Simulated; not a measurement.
In plane-wave PAW LDA, AlN in the zinc blende structure (F-43m) relaxes to a = 4.342 Å. Al has 4 nearest neighbours from 1.88 Å (tetrahedral); N has 4 nearest neighbours from 1.88 Å (tetrahedral). Its formation energy from the elements is -1.65 eV/atom, with no fitted shifts.

The Kohn–Sham gap is 3.25 eV (indirect). The valence maximum lies at Γ and the conduction minimum at X (3 equivalent valleys). The electron mass is 0.32, 0.32, 0.52 mₑ (principal values).

The bulk modulus is 210 GPa. The relaxed-ion elastic constants in GPa are C11 = 299, C12 = 165, C44 = 187. The elastic constants imply a Debye temperature near 930 K. Perturbation theory gives ε∞ = 4.54. Letting the ions move raises it to ε0 = 8.37. Born charges are Al +2.55, N -2.55 e. The phonon dispersion is stable (no imaginary branch). Without the LO–TO term the highest mode at Γ lies at 19.91 THz.

Measured, for comparison: gap (eV) 5.34 [temperature not stated; as given in Daiki Deguchi, Kazunori Sato, Hiori Kino et al., Japanese Journal of Applied Physics (2016), arXiv:1512.06930] against 3.25. The calculation is for a static lattice.

The cell was relaxed with LDA under the symmetry of its start. The references are the lowest solids computed at this level, not always the standard phases (solids in place of the gases).

Potentials: the later of the program's two PAW sets.
